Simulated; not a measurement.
Problem. Ag (fcc (Cu type), Fm-3m) is relaxed with PBE+D3(BJ) in a plane-wave PAW code. What lattice parameters of the conventional cell result?

Solution. a = 4.073 Å.

Measured, for comparison: a (Å) 4.062 [static lattice; 0 K; as given in Daniel Mejia-Rodriguez, S. B. Trickey, Physical review. B. (2018), arXiv:1807.09216] against 4.073. The calculation is for a static lattice.

The PBE+D3(BJ) relaxation kept the symmetry of its start. The run is not spin-polarised. The pairwise dispersion correction was not fitted to metals.

Potentials: the later of the program's two PAW sets.
